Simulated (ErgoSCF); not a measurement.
# H2O (SMILES O) at HF/aug-cc-pVTZ

What is the vertical singlet–triplet gap of H2O at HF/aug-cc-pVTZ? 

The calculation is run with ErgoSCF 3.8.

11 further runs of the same task are left out: 1 that didn't finish, 10 set aside as unsound or not needed.

**What was measured.**

NIST CCCBDB quotes, for the gas: dipole moment 1.85 D.

How close the calculation comes is told below.

## Step 1: The molecule

H2O has 3 atoms, charge 0, and is taken as a singlet. As SMILES, `O`. Geometry: relaxed at PBE0-D4/def2-TZVP.

Bond lengths: O1–H2 0.960 Å, O1–H3 0.960 Å. Angles: H2–O1–H3 105.1°.

## Step 2: The energy at HF/aug-cc-pVTZ

Contents of ergo.in:

```
# H2O, HF
set_nthreads(1)
charge = 0
scf.output_mulliken_pop = 1
scf.max_number_of_iterations = 120
basis = "aug-cc-pVTZ"
scf.use_diagonalization = 1
tmpdir = "."
molecule_inline
O  -0.57202010 0.37832317 -0.26569549
H  0.88155724 1.03632581 0.59583065
H  -0.30953714 -1.41464898 -0.33013515
EOF
run "HF"
```

The basis set aug-cc-pVTZ is read from a file made from the Basis Set Exchange's data (not shown).

Run with:

```
$ ergo < ergo.in
```

Output:

```text
INMA ERGO version 3.8
INMA  charge := 0
INMA  output_mulliken_pop := 1
INMA  max_number_of_iterations := 120
INMA  basis := aug-cc-pVTZ
INMA Basis really set to aug-cc-pVTZ
INMA  use_diagonalization := 1
INMA O (charge=8.0) -0.572020 0.378323 -0.265695
INMA H (charge=1.0) 0.881557 1.036326 0.595831
INMA H (charge=1.0) -0.309537 -1.414649 -0.330135
INMA running HF
INMA Running HF
INSC SCF_general constructor, number of basis functions: 92
INSC Min internuclear distance:      1.81323 a.u.  =      0.95952 Angstrom
INSC Max internuclear distance:      2.87809 a.u.  =      1.52302 Angstrom
INSC Euclidean norm of overlap matrix =          7.98687375268  (acc 1.49e-08)
INSC Euclidean norm of invCholFactor after truncation =         50.97990630523
INSC Beginning of SCF cycle 1
INSC nuclearEnergy, energy_2el, energy = 9.171301, 20.249915, -9.248612
INSC Energy   1 =         -9.24861236097
INSC maxabs FDS-SDF is     2.89
INDE E_HOMO =         -3.31548469660
INDE E_LUMO =         -0.46542495366
INSC Beginning of SCF cycle 2
INSC nuclearEnergy, energy_2el, energy = 9.171301, 63.933278, -65.166855
INSC Energy   2 =        -65.16685544104
INSC maxabs FDS-SDF is     1.97
INSC using DIIS to get combined Fock matrix, number of iters used for DIIS:  2
INDE E_HOMO =         -0.45254358830
INDE E_LUMO =         -0.00161623646
INSC Beginning of SCF cycle 3
INSC nuclearEnergy, energy_2el, energy = 9.171301, 42.399413, -75.660278
INSC Energy   3 =        -75.66027773489  ( diff    -10.493422293849875 )
INSC maxabs FDS-SDF is     0.46
INSC using DIIS to get combined Fock matrix, number of iters used for DIIS:  3
INDE E_HOMO =         -0.70820564540
INDE E_LUMO =          0.02252067226
INSC Beginning of SCF cycle 4
INSC nuclearEnergy, energy_2el, energy = 9.171301, 41.082800, -75.864689
INSC Energy   4 =        -75.86468917478  ( diff     -0.204411439890237 )
INSC maxabs FDS-SDF is    0.312
INSC using DIIS to get combined Fock matrix, number of iters used for DIIS:  4
INDE E_HOMO =         -0.40354348130
INDE E_LUMO =          0.03284929092
INSC Beginning of SCF cycle 5
INSC nuclearEnergy, energy_2el, energy = 9.171301, 36.893289, -76.043357
INSC Energy   5 =        -76.04335697185  ( diff     -0.178667797070773 )
INSC maxabs FDS-SDF is    0.107
INSC using DIIS to get combined Fock matrix, number of iters used for DIIS:  5
INDE E_HOMO =         -0.51285233219
INDE E_LUMO =          0.02938811113
INSC Beginning of SCF cycle 6
INSC nuclearEnergy, energy_2el, energy = 9.171301, 37.808133, -76.060433
INSC Energy   6 =        -76.06043302544  ( diff     -0.017076053584901 )
INSC maxabs FDS-SDF is  0.00404
INSC using DIIS to get combined Fock matrix, number of iters used for DIIS:  6
INDE E_HOMO =         -0.50811521321
INDE E_LUMO =          0.02948558283
INSC Beginning of SCF cycle 7
INSC nuclearEnergy, energy_2el, energy = 9.171301, 37.748810, -76.060465
INSC Energy   7 =        -76.06046462496  ( diff     -0.000031599523410 )
INSC maxabs FDS-SDF is  0.00262
INSC using DIIS to get combined Fock matrix, number of iters used for DIIS:  7
INDE E_HOMO =         -0.50956418988
INDE E_LUMO =          0.02944753971
INSC Beginning of SCF cycle 8
INSC nuclearEnergy, energy_2el, energy = 9.171301, 37.765075, -76.060475
INSC Energy   8 =        -76.06047477250  ( diff     -0.000010147543662 )
INSC maxabs FDS-SDF is 0.000581
INSC using DIIS to get combined Fock matrix, number of iters used for DIIS:  8
INDE E_HOMO =         -0.51007547221
INDE E_LUMO =          0.02944619943
INSC Beginning of SCF cycle 9
INSC nuclearEnergy, energy_2el, energy = 9.171301, 37.771901, -76.060475
INSC Energy   9 =        -76.06047546683  ( diff     -0.000000694328989 )
INSC maxabs FDS-SDF is 0.000115
INSC using DIIS to get combined Fock matrix, number of iters used for DIIS:  9
INDE E_HOMO =         -0.51000386182
INDE E_LUMO =          0.02944889241
INSC Beginning of SCF cycle 10
INSC nuclearEnergy, energy_2el, energy = 9.171301, 37.770764, -76.060475
INSC Energy  10 =        -76.06047549341  ( diff     -0.000000026581787 )
INSC maxabs FDS-SDF is 9.83e-06
INSC using DIIS to get combined Fock matrix, number of iters used for DIIS: 10
INDE E_HOMO =         -0.51001571479
INDE E_LUMO =          0.02944913208
INSC Beginning of SCF cycle 11
INSC nuclearEnergy, energy_2el, energy = 9.171301, 37.770837, -76.060475
INSC Energy  11 =        -76.06047549382  ( diff     -0.000000000401926 )
INSC maxabs FDS-SDF is 3.22e-06
INSC using DIIS to get combined Fock matrix, number of iters used for DIIS: 10
INDE E_HOMO =         -0.51001357929
INDE E_LUMO =          0.02944921826
INSC Beginning of SCF cycle 12
INSC nuclearEnergy, energy_2el, energy = 9.171301, 37.770804, -76.060475
INSC Energy  12 =        -76.06047549384  ( diff     -0.000000000025963 )
INSC maxabs FDS-SDF is 9.23e-07
INSC using DIIS to get combined Fock matrix, number of iters used for DIIS: 10
INDE E_HOMO =         -0.51001438455
INDE E_LUMO =          0.02944921068
INSC Beginning of SCF cycle 13
INSC nuclearEnergy, energy_2el, energy = 9.171301, 37.770812, -76.060475
INSC Energy  13 =        -76.06047549384  ( diff     -0.000000000001492 )
INSC maxabs FDS-SDF is 2.58e-08
RESC CONVERGED after  13 iterations.
RESC FINAL ENERGY:        -76.06047549384
TISC Main SCF loop took     39.88 usr cpu s       0.05 sys cpu s      40.06 wall s
INSC SCF: dipole_moment_x [atomic units] =       0.60450446
INSC SCF: dipole_moment_y [atomic units] =      -0.39981567
INSC SCF: dipole_moment_z [atomic units] =       0.28078311
INSC Sum of Mulliken charges (electrons):      10.0000000
INSC Mulliken charge of atom 0 =      -0.4418597
INSC Mulliken charge of atom 1 =       0.2209484
INSC Mulliken charge of atom 2 =       0.2209113
INSC Sum of Mulliken atomic charges:      -0.0000000
```

It took 41 s on 1 thread of Intel Xeon Platinum 8488C (Sapphire Rapids), shared host; peak memory 0.26 GiB.

## Step 3: The triplet at the same level

Contents of geom.xyz:

```xyz
3

O     -0.302700     0.200200    -0.140600
H      0.466500     0.548400     0.315300
H     -0.163800    -0.748600    -0.174700
```

Contents of job.ego:

```
set_nthreads("env")
molecule "geom.xyz"
basis = "aug-cc-pVTZ"
scf.output_mulliken_pop = 1
scf.use_diagonalization = 1
spin_polarization = 2
scf.max_number_of_iterations = 120
tmpdir = "."
run "HF"
```

The basis set aug-cc-pVTZ is read from a file made from the Basis Set Exchange's data (not shown).

Run with:

```
$ ergo job.ego
```

Output:

```text
INMA ERGO version 3.8
INMA reading input from file job.ego
INMA  basis := aug-cc-pVTZ
INMA Basis really set to aug-cc-pVTZ
INMA  output_mulliken_pop := 1
INMA  use_diagonalization := 1
INMA  spin_polarization := 2
INMA  max_number_of_iterations := 120
INMA running HF
INMA Running HF
INSC SCF_general constructor, number of basis functions: 92
INSC Min internuclear distance:      1.81323 a.u.  =      0.95952 Angstrom
INSC Max internuclear distance:      2.87809 a.u.  =      1.52302 Angstrom
INSC Euclidean norm of overlap matrix =          7.98687374711  (acc 1.49e-08)
INSC Euclidean norm of invCholFactor after truncation =         50.97990619498
INSC Beginning of SCF cycle 1
INSC nuclearEnergy, energy_2el, energy = 9.171301, 20.211101, -9.287427
INSC Energy   1 =         -9.28742654898
INSC maxabs FDS-SDF (alpha) is     1.74
INSC maxabs FDS-SDF (beta ) is     1.16
INDE E_HOMO =         -0.51798286166
INDE E_LUMO =         -0.47524022873
INDE E_HOMO =         -3.29642484221
INDE E_LUMO =         -3.27101408961
INSC <S2>_exact =   2.000, <S2> =          2.00028253602
INSC Beginning of SCF cycle 2
INSC nuclearEnergy, energy_2el, energy = 9.171301, 57.119000, -67.599206
INSC Energy   2 =        -67.59920569185
INSC maxabs FDS-SDF (alpha) is    0.538
INSC maxabs FDS-SDF (beta ) is    0.909
INSC using DIIS to get combined Fock matrix, number of iters used for DIIS:  2
INDE E_HOMO =         -0.06170863888
INDE E_LUMO =          0.04090213508
INDE E_HOMO =         -0.39422656063
INDE E_LUMO =         -0.00459127138
INSC <S2>_exact =   2.000, <S2> =          2.00575285912
INSC Beginning of SCF cycle 3
INSC nuclearEnergy, energy_2el, energy = 9.171301, 37.125811, -75.766793
INSC Energy   3 =        -75.76679285485  ( diff     -8.167587163005990 )
INSC maxabs FDS-SDF (alpha) is   0.0598
INSC maxabs FDS-SDF (beta ) is   0.0861
INSC using DIIS to get combined Fock matrix, number of iters used for DIIS:  3
INDE E_HOMO =         -0.20695395166
INDE E_LUMO =          0.02309673206
INDE E_HOMO =         -0.82568011370
INDE E_LUMO =         -0.10724684231
INSC <S2>_exact =   2.000, <S2> =          2.00388036435
INSC Beginning of SCF cycle 4
INSC nuclearEnergy, energy_2el, energy = 9.171301, 36.415723, -75.830707
INSC Energy   4 =        -75.83070725748  ( diff     -0.063914402625926 )
INSC maxabs FDS-SDF (alpha) is    0.025
INSC maxabs FDS-SDF (beta ) is   0.0326
INSC using DIIS to get combined Fock matrix, number of iters used for DIIS:  4
INDE E_HOMO =         -0.19240591053
INDE E_LUMO =          0.02606378785
INDE E_HOMO =         -0.78346807245
INDE E_LUMO =         -0.06521258334
INSC <S2>_exact =   2.000, <S2> =          2.00516545331
INSC Beginning of SCF cycle 5
INSC nuclearEnergy, energy_2el, energy = 9.171301, 36.005763, -75.839893
INSC Energy   5 =        -75.83989304272  ( diff     -0.009185785241158 )
INSC maxabs FDS-SDF (alpha) is  0.00832
INSC maxabs FDS-SDF (beta ) is   0.0133
INSC using DIIS to get combined Fock matrix, number of iters used for DIIS:  5
INDE E_HOMO =         -0.18896129553
INDE E_LUMO =          0.02527466344
INDE E_HOMO =         -0.77442908431
INDE E_LUMO =         -0.06213450198
INSC <S2>_exact =   2.000, <S2> =          2.00591475546
INSC Beginning of SCF cycle 6
INSC nuclearEnergy, energy_2el, energy = 9.171301, 35.788720, -75.841426
INSC Energy   6 =        -75.84142558049  ( diff     -0.001532537770970 )
INSC maxabs FDS-SDF (alpha) is  0.00104
INSC maxabs FDS-SDF (beta ) is   0.0024
INSC using DIIS to get combined Fock matrix, number of iters used for DIIS:  6
INDE E_HOMO =         -0.18797307434
INDE E_LUMO =          0.02500648736
INDE E_HOMO =         -0.77490806341
INDE E_LUMO =         -0.06376607824
INSC <S2>_exact =   2.000, <S2> =          2.00600804574
INSC Beginning of SCF cycle 7
INSC nuclearEnergy, energy_2el, energy = 9.171301, 35.759021, -75.841515
INSC Energy   7 =        -75.84151503015  ( diff     -0.000089449657608 )
INSC maxabs FDS-SDF (alpha) is 0.000872
INSC maxabs FDS-SDF (beta ) is 0.000741
INSC using DIIS to get combined Fock matrix, number of iters used for DIIS:  7
INDE E_HOMO =         -0.18786634031
INDE E_LUMO =          0.02471777215
INDE E_HOMO =         -0.77455316501
INDE E_LUMO =         -0.06429469417
INSC <S2>_exact =   2.000, <S2> =          2.00627890071
INSC Beginning of SCF cycle 8
INSC nuclearEnergy, energy_2el, energy = 9.171301, 35.749148, -75.841537
INSC Energy   8 =        -75.84153709289  ( diff     -0.000022062741692 )
INSC maxabs FDS-SDF (alpha) is 0.000335
INSC maxabs FDS-SDF (beta ) is 9.46e-05
INSC using DIIS to get combined Fock matrix, number of iters used for DIIS:  8
INDE E_HOMO =         -0.18779182855
INDE E_LUMO =          0.02467705858
INDE E_HOMO =         -0.77502137035
INDE E_LUMO =         -0.06474286084
INSC <S2>_exact =   2.000, <S2> =          2.00636102968
INSC Beginning of SCF cycle 9
INSC nuclearEnergy, energy_2el, energy = 9.171301, 35.752419, -75.841538
INSC Energy   9 =        -75.84153798378  ( diff     -0.000000890889936 )
INSC maxabs FDS-SDF (alpha) is 4.09e-05
INSC maxabs FDS-SDF (beta ) is 7.06e-05
INSC using DIIS to get combined Fock matrix, number of iters used for DIIS:  9
INDE E_HOMO =         -0.18782311501
INDE E_LUMO =          0.02467983728
INDE E_HOMO =         -0.77494556852
INDE E_LUMO =         -0.06465866537
INSC <S2>_exact =   2.000, <S2> =          2.00636863200
INSC Beginning of SCF cycle 10
INSC nuclearEnergy, energy_2el, energy = 9.171301, 35.752006, -75.841538
INSC Energy  10 =        -75.84153802064  ( diff     -0.000000036858793 )
INSC maxabs FDS-SDF (alpha) is 1.75e-05
INSC maxabs FDS-SDF (beta ) is 1.98e-05
INSC using DIIS to get combined Fock matrix, number of iters used for DIIS: 10
INDE E_HOMO =         -0.18781050723
INDE E_LUMO =          0.02468937263
INDE E_HOMO =         -0.77487797047
INDE E_LUMO =         -0.06460192630
INSC <S2>_exact =   2.000, <S2> =          2.00637007096
INSC Beginning of SCF cycle 11
INSC nuclearEnergy, energy_2el, energy = 9.171301, 35.751868, -75.841538
INSC Energy  11 =        -75.84153803038  ( diff     -0.000000009737803 )
INSC maxabs FDS-SDF (alpha) is 2.92e-06
INSC maxabs FDS-SDF (beta ) is 1.99e-06
INSC using DIIS to get combined Fock matrix, number of iters used for DIIS: 10
INDE E_HOMO =         -0.18781541261
INDE E_LUMO =          0.02468998928
INDE E_HOMO =         -0.77487042534
INDE E_LUMO =         -0.06459544934
INSC <S2>_exact =   2.000, <S2> =          2.00637018430
INSC Beginning of SCF cycle 12
INSC nuclearEnergy, energy_2el, energy = 9.171301, 35.751926, -75.841538
INSC Energy  12 =        -75.84153803084  ( diff     -0.000000000464510 )
INSC maxabs FDS-SDF (alpha) is 8.19e-07
INSC maxabs FDS-SDF (beta ) is 6.22e-07
INSC using DIIS to get combined Fock matrix, number of iters used for DIIS: 10
INDE E_HOMO =         -0.18781499130
INDE E_LUMO =          0.02468995855
INDE E_HOMO =         -0.77487087959
INDE E_LUMO =         -0.06459588970
INSC <S2>_exact =   2.000, <S2> =          2.00637036153
INSC Beginning of SCF cycle 13
INSC nuclearEnergy, energy_2el, energy = 9.171301, 35.751939, -75.841538
INSC Energy  13 =        -75.84153803086  ( diff     -0.000000000021714 )
INSC maxabs FDS-SDF (alpha) is 1.93e-07
INSC maxabs FDS-SDF (beta ) is 1.36e-07
RESC CONVERGED after  13 iterations.
RESC FINAL ENERGY:        -75.84153803086
RESC FINAL <S2> =          2.00637036153
TISC Main SCF loop took     66.46 usr cpu s       0.06 sys cpu s      66.86 wall s
INSC SCF: dipole_moment_x [atomic units] =      -0.49061562
INSC SCF: dipole_moment_y [atomic units] =       0.32422651
INSC SCF: dipole_moment_z [atomic units] =      -0.22791384
INSC Sum of Mulliken charges (electrons):      10.0000000
INSC Mulliken charge of atom 0 =      -0.1802671
INSC Mulliken charge of atom 1 =       0.0900917
INSC Mulliken charge of atom 2 =       0.0901754
INSC Sum of Mulliken atomic charges:      -0.0000000
INSC Mulliken spin density of atom 0 =       1.4623597
INSC Mulliken spin density of atom 1 =       0.2688937
INSC Mulliken spin density of atom 2 =       0.2687467
INSC Sum of Mulliken atomic spin densities:       2.0000000
```

Run time: 68 s. Hardware: 1 thread of Intel Xeon Platinum 8488C (Sapphire Rapids), shared host; peak memory 0.26 GiB.

## Step 4: Outcome

At HF/aug-cc-pVTZ:

| quantity | value |
| --- | --- |
| singlet: total energy | -76.06048 Eh |
| singlet: dipole moment | 1.98 D |
| triplet: total energy | -75.84154 Eh |
| triplet: dipole moment | 1.60 D |
| triplet: ⟨S²⟩ | 2.006 |
| vertical energy of the triplet above the singlet | 5.958 eV |

In words: At this shape the triplet lies 5.96 eV (137 kcal/mol) above the singlet. At HF/aug-cc-pVTZ: Experiment gives 1.85 D for the dipole moment (NIST CCCBDB), so the computed value is 0.13 D (7 %) too high. Mulliken charges (triplet) run from -0.18 on O1 to +0.09 on H3; in a basis this large or diffuse they mean little.
